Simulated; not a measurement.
**BaTiO₃: computed property card**

BaTiO$_{3}$:
```cif
data_BaO3Ti
_chemical_formula_sum 'Ba1 Ti1 O3'
_space_group_name_H-M_alt 'P 1'
_space_group_IT_number 1
_cell_length_a 3.95548
_cell_length_b 3.95548
_cell_length_c 4.04600
_cell_angle_alpha 90.000
_cell_angle_beta 90.000
_cell_angle_gamma 90.000
loop_
_space_group_symop_operation_xyz
  'x, y, z'
loop_
_atom_site_label
_atom_site_type_symbol
_atom_site_fract_x
_atom_site_fract_y
_atom_site_fract_z
_atom_site_occupancy
Ba1 Ba 0.50000 0.50000 0.58272 1
Ti1 Ti 0.00000 0.00000 0.09791 1
O1 O 0.00000 0.50000 0.06335 1
O2 O 0.50000 0.00000 0.06335 1
O3 O 0.00000 0.00000 0.55266 1
```

Space group P4mm (No. 99); conventional cell a = b = 3.9555 Å, c = 4.0460 Å, α = β = γ = 90.00°.

Method: DFT-PBEsol with PAW potentials. Geometry: relaxed at this level of theory. Other levels are named where they apply.

Cell and energy:

| Item | Result |
|---|---|
| Volume per atom | 12.66 Å³ |
| Density | 6.12 g/cm³ |
| Formation energy from the elements (no fitted shifts) | -3.18 eV/atom |

Electronic structure:

| Quantity | Result |
|---|---|
| Band gap | 1.85 eV (indirect) |
| Valence-band maximum | at A |
| Conduction-band minimum | at Γ |
| Smallest direct gap on the standard path | 2.22 eV |
| Electron effective mass | 0.40, 0.40, 7.5 mₑ (principal values) |
| Electron effective mass with spin–orbit coupling | 0.40, 0.40, 7.4 mₑ (principal values) |
| Hole effective mass | 0.80, 0.80, 22 mₑ (principal values) |
| Hole effective mass with spin–orbit coupling | 0.80, 0.80, 21 mₑ (principal values) |
| HSE06 gap on the PBEsol cell | 3.34 eV |
| Gap with spin–orbit coupling | 1.85 eV |

Mechanics:

| Quantity | Result |
|---|---|
| Bulk modulus (Birch–Murnaghan fit) | 122 GPa |
| Pressure derivative B′ | 10.2 |

Dielectric response:

| Quantity | Value |
|---|---|
| Electronic dielectric constant ε∞ (DFPT) | 6.44 (xx = yy), 5.73 (zz) |
| Born charges (a third of the trace) | Ba +2.79, Ti +6.60, O -3.24 to -2.91 e |
| Largest static χ(2) component | 30 pm/V |

Phonons:

| Item | Value |
|---|---|
| Highest zone-centre frequency (without LO–TO term) | 520 cm^-1 |
| Zone-centre stability | unstable, softest mode 112i cm⁻¹ |
| Dynamical stability on the path | unstable, down to 114i cm⁻¹ |

Measured values beside these (the calculation is for a static lattice, so differences also hold thermal and zero-point effects unless the basis says static lattice):

```tsv
quantity	measured	PBEsol	basis and source
gap (eV)	3.26	1.85 (1.85 with spin–orbit coupling); HSE06 3.34	optical gap; temperature not stated; as given in Jiangang He, Cesare Franchini, Journal of Physics Condensed Matter (2017), arXiv:1706.08159
```

Symmetry was held in the PBEsol relaxation. No spin polarisation was allowed. The references are the lowest solids computed at this level, not always the standard phases (solids in place of the gases). Scalar-relativistic: spin–orbit coupling is off unless named, which matters more the heavier the elements.

Potentials: the earlier of the program's two PAW sets. The files were generated under PBE; for other functionals the program regenerates the frozen cores, and for LDA and PBEsol the local potential too.
